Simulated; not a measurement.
# Li2− (quartet): inputs that go wrong at distance Li1–Li2 = 8.731 Å

3 inputs are run for Li2− (quartet) as typed; the log has to tell whether the result can be used and what must change.

The runs use an electronic-structure code, Gaussian basis; the settings change from run to run.

32 further runs of the same task are left out: 17 for a known fault of the program, 11 that didn't finish, 4 set aside as unsound or not needed.

## Step 1: The system

The geometry derives from a PBE0/def2-TZVPD stationary point (not a proven minimum). One bond is set to the value named and the two fragments are kept rigid.

2 atoms, charge -1, spin multiplicity 4.

Atoms are counted from 1 here; the program's logs count them from 0.

No contacts short enough for the rule that draws bonds.

## Step 2: Try 1

in.yaml reads:

```yaml
crystal:
  periodic: [false, false, false]
  atoms:
    - {symbol: Li, position_ang: [0.000000, 0.000000, 0.000000]}
    - {symbol: Li, position_ang: [0.000000, 0.000000, 8.731000]}
basis:
  gaussian: {orbitals: cc-pVTZ}
total_charge: -1
magnetization: {spin_polarized: false, initial_magnetization: 3}
correlation: {active_space: {window: {electrons: 9, orbitals: 2}}}
scf: {omitted_lower_state_checks: [cluster_reference]}
```

Started as:

```bash
dft run in.yaml --threads 1 --pin off --events-out ev --progress --plain --max-ram 2393MiB
```

Standard output:

```text
Functional definition: HF
  name "HF"
  cite "Fock, Z. Phys. 61, 126 (1930) doi:10.1007/BF01340294"
  parent pbe
  exchange = exact_x
  correlation = 0
these checks for a lower state are left out or cut short: cluster_reference
328 factors; integrals over basis functions are off by at most 7.6e-4 eV
mean field evaluation 1: about -403.6760 eV, gradient 2.2e0 eV
mean field evaluation 2: about -403.7498 eV, gradient 2.1e0 eV
mean field evaluation 4: about -404.0271 eV, gradient 5.8e-1 eV
mean field evaluation 8: about -404.0558 eV, gradient 3.3e-3 eV
mean field evaluation 16: about -404.0713 eV, gradient 1.0e-1 eV
mean field evaluation 32: about -404.1180 eV, gradient 1.4e-1 eV
mean field evaluation 64: about -404.0408 eV, gradient 5.3e-1 eV
mean field evaluation 96: about -403.9731 eV, gradient 2.1e-1 eV
mean field evaluation 128: about -404.2136 eV, gradient 1.3e-1 eV
mean field evaluation 160: about -404.0589 eV, gradient 5.5e-1 eV
mean field evaluation 192: about -404.0233 eV, gradient 1.1e0 eV
mean field evaluation 224: about -404.1093 eV, gradient 6.6e-1 eV
mean field evaluation 256: about -404.1545 eV, gradient 1.1e0 eV
mean field evaluation 288: about -404.2038 eV, gradient 3.4e-1 eV
mean field evaluation 320: about -404.0558 eV, gradient 4.1e-4 eV
mean field -404.21616873 eV, -14.8546702133 hartree, gradient 2.2e-6 eV, S^2 3.750000; 23 other end points of the search recorded, 0 dependent functions left out
reference -404.21616873 eV, -14.8546702133 hartree; 5, 2 occupied and 55, 58 virtual orbitals, 328 factors
Error: 9 electrons in 2 orbitals form no window around the highest filled level of the reference
```

Run time: 1.1 s. Hardware: 1 thread of Arm Neoverse V1, shared host.

What is wrong: The run stopped with an error. The active window can't be built from these electrons and orbitals. Cure: choose counts that fit the spin, the electrons and the basis.

## Step 3: Try 2

in.yaml reads:

```yaml
crystal:
  periodic: [false, false, false]
  atoms:
    - {symbol: Li, position_ang: [0.000000, 0.000000, 0.000000]}
    - {symbol: Li, position_ang: [0.000000, 0.000000, 4.620445]}
basis:
  gaussian: {orbitals: cc-pVDZ}
total_charge: -1
magnetization: {spin_polarized: true, initial_magnetization: 3}
correlation: {method: ccsdt_q_b, electrons: all}
output: {forces: true}
```

Same command.

Standard output, shortened:

```text
Functional definition: HF
  name "HF"
  cite "Fock, Z. Phys. 61, 126 (1930) doi:10.1007/BF01340294"
  parent pbe
[...]
486 factors; integrals over basis functions are off by at most 1.8e-7 eV
[...]
mean field -404.47439963 eV, -14.8641600239 hartree, gradient 7.5e-7 eV, S^2 3.750001; 27 other end points of the search recorded, 0 dependent functions left out
determinant -404.47439963 eV, -14.8641600239 hartree, with singles and doubles -404.62290911 eV, -14.8696176466 hartree
determinant -404.22955427 eV, -14.8551621226 hartree, with singles and doubles -404.49295420 eV, -14.8648418916 hartree
determinant -403.54700794 eV, -14.8300790077 hartree, with singles and doubles -403.86322700 eV, -14.8416998440 hartree
determinant -402.95007185 eV, -14.8081420110 hartree, with singles and doubles -403.19196980 eV, -14.8170315969 hartree
[...]
determinant -401.39825799 eV, -14.7511139036 hartree, with singles and doubles -401.93542729 eV, -14.7708545113 hartree
determinant -404.47439963 eV, -14.8641600239 hartree, with singles and doubles -404.62820701 eV, -14.8698123407 hartree
determinant -404.22955427 eV, -14.8551621226 hartree, with singles and doubles -404.49383266 eV, -14.8648741744 hartree
reference -404.47439963 eV, -14.8641600239 hartree; 5, 2 occupied and 23, 26 virtual orbitals, 486 factors
second order -0.08017521 eV of doubles, -0.00000000 eV of singles
cycle   1  -0.11424661 eV  change   -3.4e-2 eV  update   3.3e-2
[...]
cycle  15  -0.15528359 eV  change   -6.8e-9 eV  update   4.7e-8
perturbative correction -0.00000140 eV, -0.0000000513 hartree
[...]
Total energy: -404.62968462 eV, -14.8698666420 hartree
Atom 0 at     0.000000     0.000000     0.000000 Å, force     0.000000     0.000000     0.121891 eV/Å
Atom 1 at     0.000000     0.000000     4.620445 Å, force    -0.000000    -0.000000    -0.121891 eV/Å
Dipole moment:    -0.000000     0.000000     0.000000 e Å
```

Wall time 25 s (1 thread of Arm Neoverse V1, shared host); peak memory 0.33 GiB.

Diagnosis: The run converged, which proves nothing about the input. The coordinates are scaled by the bohr-ångström factor. The shortest distance is 4.62 Å, against 8.73 Å in the geometry of step 1. Its energy belongs to another geometry. To mend it, restore the coordinates in ångström.

## Step 4: Try 3

in.yaml reads:

```yaml
crystal:
  periodic: [false, false, false]
  atoms:
    - {symbol: Li, position_ang: [0.000000, 0.000000, 0.000000]}
    - {symbol: Li, position_ang: [0.000000, 0.000000, 8.731000]}
basis:
  gaussian: {orbitals: aug-cc-pVTZ}
total_charge: -1
magnetization: {spin_polarized: false, initial_magnetization: 3}
correlation: {method: ccsdtq, electrons: all}
accuracy: high
```

Same command.

Standard output:

```text
Functional definition: HF
  name "HF"
  cite "Fock, Z. Phys. 61, 126 (1930) doi:10.1007/BF01340294"
  parent pbe
  exchange = exact_x
  correlation = 0
1032 factors; integrals over basis functions are off by at most 2.2e-9 eV
mean field evaluation 1: about -403.5480 eV, gradient 2.5e0 eV
mean field evaluation 2: about -403.5565 eV, gradient 2.5e0 eV
mean field evaluation 4: about -404.0739 eV, gradient 2.4e-1 eV
mean field evaluation 8: about -404.0836 eV, gradient 1.1e-3 eV
mean field evaluation 16: about -404.0835 eV, gradient 2.6e-2 eV
mean field evaluation 32: about -404.0836 eV, gradient 1.4e-5 eV
mean field evaluation 64: about -404.0834 eV, gradient 3.1e-2 eV
mean field evaluation 96: about -404.0961 eV, gradient 1.1e-1 eV
mean field evaluation 128: about -404.2716 eV, gradient 6.3e-1 eV
mean field evaluation 160: about -404.1061 eV, gradient 3.8e-3 eV
mean field evaluation 192: about -404.3038 eV, gradient 3.8e-1 eV
mean field evaluation 224: about -404.2877 eV, gradient 2.6e-1 eV
mean field evaluation 256: about -404.1189 eV, gradient 9.7e-2 eV
mean field evaluation 288: about -404.2582 eV, gradient 2.3e-1 eV
mean field evaluation 320: about -404.3135 eV, gradient 1.8e-2 eV
mean field evaluation 352: about -404.2588 eV, gradient 4.5e-3 eV
mean field evaluation 384: about -404.1112 eV, gradient 4.1e-1 eV
mean field evaluation 416: about -404.2454 eV, gradient 2.6e-1 eV
mean field evaluation 448: about -404.0596 eV, gradient 5.0e-1 eV
mean field evaluation 480: about -403.9811 eV, gradient 4.5e-3 eV
mean field evaluation 512: about -401.5696 eV, gradient 5.2e-4 eV
mean field evaluation 544: about -401.3837 eV, gradient 1.9e-1 eV
mean field evaluation 576: about -401.3022 eV, gradient 3.7e-2 eV
mean field evaluation 608: about -401.9729 eV, gradient 1.2e0 eV
mean field evaluation 640: about -401.3113 eV, gradient 1.4e-3 eV
mean field evaluation 672: about -401.2331 eV, gradient 6.0e-2 eV
mean field evaluation 704: about -404.1695 eV, gradient 9.0e-1 eV
mean field evaluation 736: about -404.1061 eV, gradient 6.7e-4 eV
mean field evaluation 768: about -401.5696 eV, gradient 4.7e-4 eV
mean field evaluation 800: about -399.5493 eV, gradient 2.2e0 eV
mean field evaluation 832: about -401.1759 eV, gradient 8.1e-1 eV
mean field evaluation 864: about -401.3077 eV, gradient 6.9e-1 eV
mean field evaluation 896: about -400.8534 eV, gradient 6.8e-3 eV
mean field evaluation 928: about -401.0234 eV, gradient 9.0e-1 eV
mean field evaluation 960: about -401.1985 eV, gradient 7.6e-1 eV
mean field evaluation 992: about -401.3024 eV, gradient 1.8e-2 eV
mean field evaluation 1024: about -401.1125 eV, gradient 6.3e-5 eV
mean field evaluation 1056: about -404.2588 eV, gradient 4.4e-3 eV
mean field evaluation 1088: about -404.1061 eV, gradient 9.6e-3 eV
mean field evaluation 1120: about -402.1480 eV, gradient 4.5e-1 eV
mean field evaluation 1152: about -402.0475 eV, gradient 1.4e-2 eV
mean field evaluation 1184: about -400.5363 eV, gradient 1.4e0 eV
mean field evaluation 1216: about -401.5508 eV, gradient 2.8e-1 eV
mean field evaluation 1248: about -401.2250 eV, gradient 1.6e-1 eV
mean field evaluation 1280: about -401.1607 eV, gradient 2.9e-2 eV
mean field evaluation 1312: about -401.1591 eV, gradient 1.2e0 eV
mean field evaluation 1344: about -401.2270 eV, gradient 1.4e-2 eV
mean field evaluation 1376: about -401.0081 eV, gradient 1.3e0 eV
mean field evaluation 1408: about -401.3946 eV, gradient 1.1e-2 eV
mean field evaluation 1440: about -404.3133 eV, gradient 4.6e-2 eV
mean field evaluation 1472: about -404.1195 eV, gradient 5.3e-1 eV
mean field evaluation 1504: about -404.1061 eV, gradient 1.6e-3 eV
mean field evaluation 1536: about -400.6230 eV, gradient 1.7e-1 eV
mean field evaluation 1568: about -399.5885 eV, gradient 2.2e0 eV
mean field evaluation 1600: about -400.5059 eV, gradient 1.3e0 eV
mean field evaluation 1632: about -401.4267 eV, gradient 3.8e-2 eV
mean field evaluation 1664: about -401.3091 eV, gradient 8.5e-2 eV
mean field evaluation 1696: about -401.2284 eV, gradient 1.0e-1 eV
mean field evaluation 1728: about -401.2226 eV, gradient 5.3e-1 eV
mean field evaluation 1760: about -402.1561 eV, gradient 2.3e-4 eV
mean field evaluation 1792: about -401.0542 eV, gradient 1.2e-4 eV
mean field -404.31349681 eV, -14.8582469543 hartree, gradient 3.5e-9 eV, S^2 3.750000; 49 other end points of the search recorded, 0 dependent functions left out
mean field evaluation 1824: about -404.3146 eV, gradient 7.3e-2 eV
mean field evaluation 1856: about -404.2599 eV, gradient 5.5e-3 eV
mean field evaluation 1888: about -404.3120 eV, gradient 1.1e-1 eV
mean field evaluation 1920: about -404.3021 eV, gradient 3.1e-1 eV
mean field evaluation 1952: about -404.2727 eV, gradient 1.3e-1 eV
mean field evaluation 1984: about -404.3294 eV, gradient 2.7e-1 eV
determinant -404.31349681 eV, -14.8582469543 hartree, with singles and doubles -405.22012020 eV, -14.8915647493 hartree
determinant -404.25883875 eV, -14.8562383077 hartree, with singles and doubles -405.16745708 eV, -14.8896294153 hartree
determinant -404.10607989 eV, -14.8506245230 hartree, with singles and doubles -405.03230177 eV, -14.8846625492 hartree
determinant -404.08363500 eV, -14.8497996885 hartree, with singles and doubles -404.96468133 eV, -14.8821775440 hartree
determinant -403.98108668 eV, -14.8460311072 hartree, with singles and doubles -404.83651616 eV, -14.8774675608 hartree
determinant -402.15607724 eV, -14.7789632473 hartree, with singles and doubles -403.22576741 eV, -14.8182736362 hartree
determinant -402.13529449 eV, -14.7781994954 hartree, with singles and doubles -403.13582447 eV, -14.8149682941 hartree
determinant -402.04745429 eV, -14.7749714274 hartree, with singles and doubles -403.07492230 eV, -14.8127301804 hartree
determinant -401.56958636 eV, -14.7574101051 hartree, with no singles and doubles
determinant -401.46534308 eV, -14.7535792353 hartree, with no singles and doubles
determinant -401.42665491 eV, -14.7521574713 hartree, with no singles and doubles
determinant -401.39458653 eV, -14.7509789801 hartree, with no singles and doubles
determinant -401.31127580 eV, -14.7479173670 hartree, with no singles and doubles
determinant -401.30243386 eV, -14.7475924317 hartree, with no singles and doubles
determinant -401.29370359 eV, -14.7472716004 hartree, with no singles and doubles
determinant -401.23326749 eV, -14.7450506145 hartree, with no singles and doubles
determinant -401.22889496 eV, -14.7448899270 hartree, with no singles and doubles
determinant -401.22692918 eV, -14.7448176859 hartree, with no singles and doubles
determinant -401.16126957 eV, -14.7424047399 hartree, with no singles and doubles
determinant -401.11251644 eV, -14.7406130953 hartree, with no singles and doubles
determinant -401.09247033 eV, -14.7398764144 hartree, with no singles and doubles
determinant -401.05423013 eV, -14.7384711130 hartree, with no singles and doubles
determinant -400.85343201 eV, -14.7310919180 hartree, with no singles and doubles
determinant -404.31349681 eV, -14.8582469543 hartree, with singles and doubles -405.22377754 eV, -14.8916991542 hartree
determinant -404.25883875 eV, -14.8562383077 hartree, with singles and doubles -405.17033615 eV, -14.8897352192 hartree
determinant -404.31349681 eV, -14.8582469543 hartree, with singles and doubles -405.22364627 eV, -14.8916943300 hartree
determinant -404.25883875 eV, -14.8562383077 hartree, with singles and doubles -405.17019267 eV, -14.8897299464 hartree
determinant -404.10607989 eV, -14.8506245230 hartree, with singles and doubles -405.03231433 eV, -14.8846630109 hartree
determinant -404.08363500 eV, -14.8497996885 hartree, with singles and doubles -404.96550157 eV, -14.8822076871 hartree
determinant -403.98108668 eV, -14.8460311072 hartree, with singles and doubles -404.83985657 eV, -14.8775903187 hartree
Error: SIGTERM received: run cancelled behind 1996 evaluations of the mean field
```

It took 83 s on 1 thread of Arm Neoverse V1, shared host.

Diagnosis: The run was cut at its time limit. The job is too large for the time given. Cure: a smaller basis or space, or a lower level; a longer limit helps only where the log shows it near its end.

## Step 5: Summary

| try | level | ended | cause | time |
| --- | --- | --- | --- | --- |
| 1 | CASSCF(9,2)/cc-pVTZ | stopped by an error | the active window can't be built from these electrons and orbitals | 1.1 s |
| 2 | CCSDT(Q)/B on UHF/cc-pVDZ | converged | the coordinates are scaled by the bohr-ångström factor | 25 s |
| 3 | CCSDTQ on ROHF/aug-cc-pVTZ | cut at its time limit | the job is too large for the time given | 83 s |

1 stopped by an error, 1 converged, 1 cut at its time limit. The input that converges on a wrong geometry or spin is the dangerous one: no error points at it, so geometry and ⟨S²⟩ have to be checked.
